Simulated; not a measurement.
## Pressure gauges and gaskets: equation-of-state parameters at work

A short materials screen. Bulk modulus and its pressure derivative give the pressure that a small compression needs; a soft, simple solid makes a sensitive pressure gauge, a stiff one a good anvil or seat.

The reference row is MgO. Hydrostatic compression by 2 % of the volume (V₀/V = 1.0204), no change of phase.

Methods, by column: B₀, B₀′: r²SCAN, Birch–Murnaghan fit of energy against volume; volume per atom: r²SCAN, relaxed cell.

Working rules: linear estimate = B₀ × compression; P = (B₀/B₀′)[(V₀/V)^B₀′ − 1]; modulus under load = B₀ + B₀′P; relative pressure = P/P_ref.

| crystal | B₀ (GPa) | B₀′ | V (Å³/atom) | measured B₀ (GPa) | linear estimate (GPa) | Murnaghan pressure (GPa) | modulus there (GPa) | pressure (relative) |
|---|---|---|---|---|---|---|---|---|
| SrTe (rock salt) | 34.9 | 4.2 | 37.69 | 39.5 | 0.70 | 0.7355 | 38.0 | 0.21 |
| GaSb (zinc blende) | 52.9 | 4.9 | 28.81 | 57 | 1.1 | 1.123 | 58.4 | 0.32 |
| YGe2 (P4/mmm, tP3) | 71.7 | 4.2 | 23.23 | – | 1.4 | 1.511 | 78.0 | 0.43 |
| Cu2ZnSnS4 (I-4) | 77.1 | 4.8 | 19.82 | – | 1.5 | 1.635 | 84.9 | 0.47 |
| MgO (rock salt), reference | 167 | 4.1 | 9.29 | 170 | 3.3 | 3.516 | 181 | 1.00 |

Started from generated or typed cells, with no claim that the phase is known: YGe2 (P4/mmm, tP3). Runs started from generated or typed cells of the structure named: GaSb; Cu2ZnSnS4; MgO. Spin–orbit coupling is left out unless named.

Worked for Cu2ZnSnS4:

linear estimate: 77.1 × 2/100 = 1.5 GPa; P = (77.1/4.8) × (1.0204^4.8 − 1) = 1.635 GPa; modulus there: 77.1 + 4.8 × 1.635 = 84.9 GPa; relative pressure: 1.635/3.516 = 0.47.

Ranking by relative pressure, highest first: MgO (1.00 ± 0.050), Cu2ZnSnS4 (0.47 ± 0.023), YGe2 (P4/mmm, tP3) (0.43 ± 0.022), GaSb (0.32 ± 0.016), SrTe (0.21 ± 0.010). The ± follows from allowances picked for this note (B₀ 5 %, B₀′ 0.4), carried to first order and added in quadrature, each row's own inputs moving alone; ≈ joins neighbours closer than their two ± added in quadrature.

B₀, computed minus measured: SrTe −12 %, GaSb −7 %, MgO −2 %. With the measured B₀ in place of the computed one, relative pressure becomes MgO 1.00, GaSb 0.34, SrTe 0.23, the same order as before. The measured values are not all on one basis (see the sources).

B₀′ is the least certain number of such a fit, often by half a unit. Where several phases of a formula are at hand, those over 0.1 eV/atom above the lowest were not drawn (by r²SCAN where it compared them, else by the largest value; a layered or molecular lowest phase counts only with a dispersion term); other phases could lie lower still. Rows were sampled with a lean to familiar crystals, related or not, whatever their agreement with measurement; tables with many equal figures were not kept. Limits of the draw: no layered crystals, B₀′ of 2 to 8; no unfamiliar magnets, and cubic perovskites only if shown or known to be stable. As a rule kept out of such tables: 4f compounds, open-shell compounds run without a Hubbard term, cells found unstable in the tests at hand, cells close to a higher symmetry, and runs set to a pressure or over 12 % in volume from the crystal's fullest run. A dash marks a value that is not given here.

A measured value of the kinds listed is shown where the reference table holds a checked lead value of that kind for the structure, not marked there as doubtful, approximate or recalled, whatever its agreement with ours; values from the Materials Project, the COD, web pages and sources after 2024 are not used, and direct gaps only where our runs find the gap direct. Sources of the measured entries: SrTe B₀ (temperature not stated), as given in Roshan et al. 2021, arXiv:2110.13857. GaSb B₀ (temperature not stated), as given in Toher et al. 2017, arXiv:1611.05714. MgO B₀ (static lattice; 0 K value with the zero-point phonon effect removed), as given in Mejia-Rodriguez et al. 2018, arXiv:1807.09216. Differences from them hold thermal and zero-point effects unless the basis says static lattice.
